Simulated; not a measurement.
## How well does each level of theory give the magnetic moment of corundum Cr₂O₃?

Reference value: 2.48 μB (measured, temperature not stated, site moment of the metal atom, spin plus orbital, antiferromagnet, sources range from 2.44 to 2.76; as tabulated in Tran et al. (2020), arXiv:2004.04543).

| level (code) | value (μB) | cell (Å³/atom) | difference (μB) |
|---|---|---|---|
| LDA | 1.88 | 8.86 | -0.60 |
| PBE | 2.22 | 9.72 | -0.26 |
| PBE-D3(BJ) | 2.19 | 9.55 | -0.29 |
| r²SCAN | 2.35 | 9.63 | -0.13 |
| PBE0 | 2.41 | 9.61 | -0.07 |

Nearest, and too close to rank with a margin of 0.28 μB (twice that across the reference) picked here for doubts on the reference and the settings, and for temperature and zero-point motion: PBE0 (-0.07 μB), r²SCAN (-0.13 μB), PBE (-0.26 μB), PBE-D3(BJ) (-0.29 μB). Farthest off: LDA (-0.60 μB).

Computed moments are spin moments: for ferromagnetic elements the cell's total per atom, else within a sphere about the site; measured ones can hold an orbital part. A sphere leaves out the spin density beyond it, so part of each difference comes from how the site is cut out: smooth weights in place of the sphere give 2.38 μB for PBE and 2.04 μB for LDA. Other magnetic orders were not compared. Spin-polarised runs: LDA (opposed moments), PBE (opposed moments), PBE-D3(BJ) (opposed moments), r²SCAN (opposed moments), PBE0 (opposed moments). Values are at the level's own equilibrium cell; PBE0 at the measured cell (atoms relaxed with PBEsol). Cutoffs and k meshes differ between the levels. The program's density-functional and Hartree–Fock values are scalar-relativistic unless marked +SOC, with PAW data made under PBE.

Differences are worked out from the printed values.

The program is an electronic-structure code.
